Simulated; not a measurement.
# Data sheet: V (DFT)

V:
```cif
data_V2
_chemical_formula_sum 'V2'
_space_group_name_H-M_alt 'Im-3m'
_space_group_IT_number 229
_space_group_name_Hall '-I 4 2 3'
_cell_length_a 2.95829
_cell_length_b 2.95829
_cell_length_c 2.95829
_cell_angle_alpha 90.000
_cell_angle_beta 90.000
_cell_angle_gamma 90.000
loop_
_atom_site_label
_atom_site_type_symbol
_atom_site_symmetry_multiplicity
_atom_site_Wyckoff_symbol
_atom_site_fract_x
_atom_site_fract_y
_atom_site_fract_z
_atom_site_occupancy
V1 V 2 a 0.00000 0.00000 0.00000 1
```
(The calculation used a cell of 1 atom; values per cell refer to that cell.)

Space group Im-3m (No. 229), bcc (W type); conventional cell a = 2.9583 Å, b = 2.9583 Å, c = 2.9583 Å, α = 90.00°, β = 90.00°, γ = 90.00°.

Method: the unnamed program at the PBEsol level (PAW). Geometry: relaxed at this level of theory. Other levels are named where they apply.

### Cell and energy

```yaml
volume_per_atom: 12.94 Å³
density: 6.53 g/cm³
```

### Electronic structure

```yaml
electronic_character: metallic (no gap)
Density of states at the Fermi level: 1.7 states/eV per atom (mean over ±0.08 eV)
```

### Magnetism

```yaml
magnetic_order: non-magnetic (starting moments vanished)
```

Measured values beside these (the calculation is for a static lattice, so differences also hold thermal and zero-point effects unless the basis says static lattice):

```tsv
quantity	measured	PBEsol	basis and source
a (Å)	3.021	2.958	static lattice; 0 K; static lattice: zero-point anharmonic expansion removed; as given in Daniel Mejia-Rodriguez, S. B. Trickey, Physical review. B. (2018), arXiv:1807.09216
```

The cell was relaxed with PBEsol under the symmetry of its start. The workflow began spin-polarised and lost its moments.

Potentials: the earlier of the program's two PAW sets. The files were generated under PBE; for other functionals the program regenerates the frozen cores, and for LDA and PBEsol the local potential too.
